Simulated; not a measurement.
**SiHO (quartet): B2PLYP, RPA-PBE over a scan of the angle O2–Si1–H3, cc-pVDZ**

Aim: run SiHO (quartet) with these functionals over a scan of the angle O2–Si1–H3, and hold them against the top wave-function level at the same points.

Program: an electronic-structure code, Gaussian basis. Level of theory: cc-pVDZ, all electrons in the functionals, frozen cores in the correlation of double hybrids and RPA. These are calculated values, not measurements.

To be run: B2PLYP, RPA-PBE, at 69.3°; 87.8°; 101.5°; 115.5°; 119.7°; 139.4°; 154.7°; 180.0°.

25 further runs of the same task are left out: 10 for a known fault of the program, 1 for a mislabelled method, 10 that didn't finish, 4 set aside as unsound or not needed.

### Step 1. The geometry

The geometry derives from a PBE0/def2-TZVP stationary point (not a proven minimum). One angle is set to the value named; bond lengths are kept.

3 atoms, charge 0, spin multiplicity 4.

Atoms are counted from 1 here; the program's logs count them from 0.

Bond lengths: Si1–O2 1.728 Å, Si1–H3 1.496 Å. Angles: O2–Si1–H3 115.5°.

Geometry (Å):

```xyz
3

Si    0.00000   -0.09444    0.59215
O     0.00000    0.09147   -1.12620
H     0.00000    1.17949    1.37677
```

No dispersion term is added.

The geometry shown and the zero of energy belong to the point 115.5°. The yardstick, UCCSDT(Q), and other wave-function levels (R restricted, U unrestricted, valence and pair active spaces) come from earlier runs.

### Step 2. B2PLYP, 69.3°

Contents of in.yaml:

```yaml
crystal:
  periodic: [false, false, false]
  atoms:
    - {symbol: Si, position_ang: [0.000000, -0.332735, 0.530069]}
    - {symbol: O, position_ang: [0.000000, 0.511839, -0.977898]}
    - {symbol: H, position_ang: [0.000000, 1.146806, 0.752562]}
basis:
  gaussian: {orbitals: cc-pVDZ}
magnetization: {spin_polarized: true, initial_magnetization: 3}
hamiltonian: {xc: {name: B2PLYP}}
correlation: {electrons: outside_noble_gas}
```

The run is started by

```bash
dft run in.yaml --threads 1 --pin off --events-out ev --progress --plain --max-ram 2393MiB
```

Output:

```text
Functional definition: B2PLYP
  name "B2PLYP"
  cite "Grimme, J. Chem. Phys. 124, 034108 (2006) doi:10.1063/1.2148954"
  cite "Becke, Phys. Rev. A 38, 3098 (1988) doi:10.1103/PhysRevA.38.3098"
  cite "Lee, Yang & Parr, Phys. Rev. B 37, 785 (1988) doi:10.1103/PhysRevB.37.785"
  parameter a = 0.53
  parameter c = 0.27
  exchange = (1 - a)*b88_x + a*exact_x
  correlation = (1 - c)*lyp_c + c*(mp2_os + mp2_ss)
357 factors; integrals over basis functions are off by at most 1.2e-3 eV
mean field evaluation 1: about -9925.9285 eV, gradient 1.9e1 eV
mean field evaluation 2: about -9925.9577 eV, gradient 1.9e1 eV
mean field evaluation 4: about -9927.8134 eV, gradient 1.8e0 eV
mean field evaluation 8: about -9927.9445 eV, gradient 3.9e-1 eV
mean field evaluation 16: about -9927.9604 eV, gradient 1.5e-3 eV
mean field evaluation 32: about -9927.9588 eV, gradient 7.8e-2 eV
mean field -9927.96038432 eV, -364.8458147106 hartree, gradient 7.6e-6 eV, S^2 3.761662; 2 other end points of the search recorded, 0 dependent functions left out
6 core orbitals not correlated: weight in the atoms' cores, before any rotation towards them, 1.000 or more for the frozen orbitals, at most 0.000 for the correlated occupied ones
reference -9927.96048863 eV, -364.8458185437 hartree; 7, 4 occupied and 24, 27 virtual orbitals, 357 factors
second order -7.36546535 eV of doubles, -0.00000000 eV of singles
Total energy: -9929.94916427 eV, -364.9189010257 hartree
```

It took 1.8 s on 1 thread of Arm Neoverse V2, shared host.

From the report: ⟨S²⟩ of the determinant 3.762 (pure quartet: 3.75).

### Step 3. B2PLYP, 87.8°

Contents of in.yaml:

```yaml
crystal:
  periodic: [false, false, false]
  atoms:
    - {symbol: Si, position_ang: [0.000000, -0.241605, 0.566028]}
    - {symbol: O, position_ang: [0.000000, 0.349592, -1.058088]}
    - {symbol: H, position_ang: [0.000000, 1.182932, 1.023454]}
basis:
  gaussian: {orbitals: cc-pVDZ}
magnetization: {spin_polarized: true, initial_magnetization: 3}
hamiltonian: {xc: {name: B2PLYP}}
correlation: {electrons: outside_noble_gas}
```

Launched as before.

Output (excerpt; [...] marks lines left out):

```text
Functional definition: B2PLYP
  name "B2PLYP"
  cite "Grimme, J. Chem. Phys. 124, 034108 (2006) doi:10.1063/1.2148954"
  cite "Becke, Phys. Rev. A 38, 3098 (1988) doi:10.1103/PhysRevA.38.3098"
  cite "Lee, Yang & Parr, Phys. Rev. B 37, 785 (1988) doi:10.1103/PhysRevB.37.785"
[...]
357 factors; integrals over basis functions are off by at most 1.1e-3 eV
[...]
mean field -9928.62652842 eV, -364.8702950545 hartree, gradient 2.1e-6 eV, S^2 3.758728; 2 other end points of the search recorded, 0 dependent functions left out
6 core orbitals not correlated: weight in the atoms' cores, before any rotation towards them, 1.000 or more for the frozen orbitals, at most 0.000 for the correlated occupied ones
reference -9928.62663541 eV, -364.8702989866 hartree; 7, 4 occupied and 24, 27 virtual orbitals, 357 factors
second order -6.91006515 eV of doubles, -0.00000000 eV of singles
Total energy: -9930.49235300 eV, -364.9388628435 hartree
```

It took 2 s on 1 thread of Arm Neoverse V2, shared host.

From the report: ⟨S²⟩ of the determinant 3.759 (pure quartet: 3.75).

### Step 4. B2PLYP, 101.5°

Contents of in.yaml:

```yaml
crystal:
  periodic: [false, false, false]
  atoms:
    - {symbol: Si, position_ang: [0.000000, -0.169931, 0.583209]}
    - {symbol: O, position_ang: [0.000000, 0.223337, -1.099827]}
    - {symbol: H, position_ang: [0.000000, 1.189880, 1.207274]}
basis:
  gaussian: {orbitals: cc-pVDZ}
magnetization: {spin_polarized: true, initial_magnetization: 3}
hamiltonian: {xc: {name: B2PLYP}}
correlation: {electrons: outside_noble_gas}
```

The command is unchanged.

Output (excerpt; [...] marks lines left out):

```text
Functional definition: B2PLYP
  name "B2PLYP"
  cite "Grimme, J. Chem. Phys. 124, 034108 (2006) doi:10.1063/1.2148954"
  cite "Becke, Phys. Rev. A 38, 3098 (1988) doi:10.1103/PhysRevA.38.3098"
  cite "Lee, Yang & Parr, Phys. Rev. B 37, 785 (1988) doi:10.1103/PhysRevB.37.785"
[...]
357 factors; integrals over basis functions are off by at most 1.1e-3 eV
[...]
mean field -9928.85726722 eV, -364.8787745493 hartree, gradient 3.4e-6 eV, S^2 3.757637; 2 other end points of the search recorded, 0 dependent functions left out
6 core orbitals not correlated: weight in the atoms' cores, before any rotation towards them, 1.000 or more for the frozen orbitals, at most 0.000 for the correlated occupied ones
reference -9928.85737474 eV, -364.8787785003 hartree; 7, 4 occupied and 24, 27 virtual orbitals, 357 factors
second order -6.79193214 eV of doubles, -0.00000000 eV of singles
Total energy: -9930.69119641 eV, -364.9461702039 hartree
```

It took 2.3 s on 1 thread of Arm Neoverse V2, shared host.

From the report: ⟨S²⟩ of the determinant 3.758 (pure quartet: 3.75).

### Step 5. B2PLYP, 115.5°

Contents of in.yaml:

```yaml
crystal:
  periodic: [false, false, false]
  atoms:
    - {symbol: Si, position_ang: [0.000000, -0.094440, 0.592147]}
    - {symbol: O, position_ang: [0.000000, 0.091474, -1.126196]}
    - {symbol: H, position_ang: [0.000000, 1.179495, 1.376770]}
basis:
  gaussian: {orbitals: cc-pVDZ}
magnetization: {spin_polarized: true, initial_magnetization: 3}
hamiltonian: {xc: {name: B2PLYP}}
correlation: {electrons: outside_noble_gas}
```

The command is unchanged.

Output (excerpt; [...] marks lines left out):

```text
Functional definition: B2PLYP
  name "B2PLYP"
  cite "Grimme, J. Chem. Phys. 124, 034108 (2006) doi:10.1063/1.2148954"
  cite "Becke, Phys. Rev. A 38, 3098 (1988) doi:10.1103/PhysRevA.38.3098"
  cite "Lee, Yang & Parr, Phys. Rev. B 37, 785 (1988) doi:10.1103/PhysRevB.37.785"
[...]
357 factors; integrals over basis functions are off by at most 1.0e-3 eV
[...]
mean field -9928.95484734 eV, -364.8823605525 hartree, gradient 1.7e-6 eV, S^2 3.758174; 3 other end points of the search recorded, 0 dependent functions left out
6 core orbitals not correlated: weight in the atoms' cores, before any rotation towards them, 1.000 or more for the frozen orbitals, at most 0.000 for the correlated occupied ones
reference -9928.95495530 eV, -364.8823645197 hartree; 7, 4 occupied and 24, 27 virtual orbitals, 357 factors
second order -6.76278113 eV of doubles, -0.00000000 eV of singles
Total energy: -9930.78090620 eV, -364.9494669778 hartree
```

Run time: 3.3 s. Hardware: 1 thread of Arm Neoverse V2, shared host.

From the report: ⟨S²⟩ of the determinant 3.758 (pure quartet: 3.75).

### Step 6. B2PLYP, 119.7°

Contents of in.yaml:

```yaml
crystal:
  periodic: [false, false, false]
  atoms:
    - {symbol: Si, position_ang: [0.000000, -0.071140, 0.593130]}
    - {symbol: O, position_ang: [0.000000, 0.050992, -1.130921]}
    - {symbol: H, position_ang: [0.000000, 1.172855, 1.424406]}
basis:
  gaussian: {orbitals: cc-pVDZ}
magnetization: {spin_polarized: true, initial_magnetization: 3}
hamiltonian: {xc: {name: B2PLYP}}
correlation: {electrons: outside_noble_gas}
```

Launched as before.

Output (excerpt; [...] marks lines left out):

```text
Functional definition: B2PLYP
  name "B2PLYP"
  cite "Grimme, J. Chem. Phys. 124, 034108 (2006) doi:10.1063/1.2148954"
  cite "Becke, Phys. Rev. A 38, 3098 (1988) doi:10.1103/PhysRevA.38.3098"
  cite "Lee, Yang & Parr, Phys. Rev. B 37, 785 (1988) doi:10.1103/PhysRevB.37.785"
[...]
357 factors; integrals over basis functions are off by at most 1.1e-3 eV
[...]
mean field -9928.94843118 eV, -364.8821247628 hartree, gradient 7.7e-8 eV, S^2 3.757883; 3 other end points of the search recorded, 0 dependent functions left out
6 core orbitals not correlated: weight in the atoms' cores, before any rotation towards them, 1.000 or more for the frozen orbitals, at most 0.000 for the correlated occupied ones
reference -9928.94853739 eV, -364.8821286659 hartree; 7, 4 occupied and 24, 27 virtual orbitals, 357 factors
second order -6.76450805 eV of doubles, -0.00000000 eV of singles
Total energy: -9930.77495456 eV, -364.9492482590 hartree
```

It took 3.3 s on 1 thread of Arm Neoverse V2, shared host.

From the report: ⟨S²⟩ of the determinant 3.758 (pure quartet: 3.75).

From 115.5°: +0.006 eV.

### Step 7. B2PLYP, 139.4°

Contents of in.yaml:

```yaml
crystal:
  periodic: [false, false, false]
  atoms:
    - {symbol: Si, position_ang: [0.000000, 0.037732, 0.587043]}
    - {symbol: O, position_ang: [0.000000, -0.136868, -1.132487]}
    - {symbol: H, position_ang: [0.000000, 1.121184, 1.618874]}
basis:
  gaussian: {orbitals: cc-pVDZ}
magnetization: {spin_polarized: true, initial_magnetization: 3}
hamiltonian: {xc: {name: B2PLYP}}
correlation: {electrons: outside_noble_gas}
```

Same command.

Output (excerpt; [...] marks lines left out):

```text
Functional definition: B2PLYP
  name "B2PLYP"
  cite "Grimme, J. Chem. Phys. 124, 034108 (2006) doi:10.1063/1.2148954"
  cite "Becke, Phys. Rev. A 38, 3098 (1988) doi:10.1103/PhysRevA.38.3098"
  cite "Lee, Yang & Parr, Phys. Rev. B 37, 785 (1988) doi:10.1103/PhysRevB.37.785"
[...]
356 factors; integrals over basis functions are off by at most 1.4e-3 eV
[...]
mean field -9928.69714342 eV, -364.8728901081 hartree, gradient 2.4e-6 eV, S^2 3.757204; 3 other end points of the search recorded, 0 dependent functions left out
6 core orbitals not correlated: weight in the atoms' cores, before any rotation towards them, 1.000 or more for the frozen orbitals, at most 0.000 for the correlated occupied ones
reference -9928.69725212 eV, -364.8728941028 hartree; 7, 4 occupied and 24, 27 virtual orbitals, 356 factors
second order -6.80486985 eV of doubles, -0.00000000 eV of singles
Total energy: -9930.53456698 eV, -364.9404141785 hartree
```

Run time: 2.8 s. Hardware: 1 thread of Arm Neoverse V2, shared host.

From the report: ⟨S²⟩ of the determinant 3.757 (pure quartet: 3.75).

From 115.5°: +0.246 eV.

### Step 8. B2PLYP, 154.7°

Contents of in.yaml:

```yaml
crystal:
  periodic: [false, false, false]
  atoms:
    - {symbol: Si, position_ang: [0.000000, 0.121685, 0.570347]}
    - {symbol: O, position_ang: [0.000000, -0.280268, -1.110635]}
    - {symbol: H, position_ang: [0.000000, 1.058134, 1.737226]}
basis:
  gaussian: {orbitals: cc-pVDZ}
magnetization: {spin_polarized: true, initial_magnetization: 3}
hamiltonian: {xc: {name: B2PLYP}}
correlation: {electrons: outside_noble_gas}
```

Launched as before.

Output (excerpt; [...] marks lines left out):

```text
Functional definition: B2PLYP
  name "B2PLYP"
  cite "Grimme, J. Chem. Phys. 124, 034108 (2006) doi:10.1063/1.2148954"
  cite "Becke, Phys. Rev. A 38, 3098 (1988) doi:10.1103/PhysRevA.38.3098"
  cite "Lee, Yang & Parr, Phys. Rev. B 37, 785 (1988) doi:10.1103/PhysRevB.37.785"
[...]
356 factors; integrals over basis functions are off by at most 1.4e-3 eV
[...]
mean field -9928.28534925 eV, -364.8577569513 hartree, gradient 1.8e-6 eV, S^2 3.757433; 5 other end points of the search recorded, 0 dependent functions left out
6 core orbitals not correlated: weight in the atoms' cores, before any rotation towards them, 1.000 or more for the frozen orbitals, at most 0.000 for the correlated occupied ones
reference -9928.28545816 eV, -364.8577609538 hartree; 7, 4 occupied and 24, 27 virtual orbitals, 356 factors
second order -6.85829396 eV of doubles, -0.00000000 eV of singles
Total energy: -9930.13719753 eV, -364.9258111205 hartree
```

Wall time 3 s (1 thread of Arm Neoverse V2, shared host).

From the report: ⟨S²⟩ of the determinant 3.757 (pure quartet: 3.75).

From 115.5°: +0.644 eV.

(Continued in part 2 of 2.)
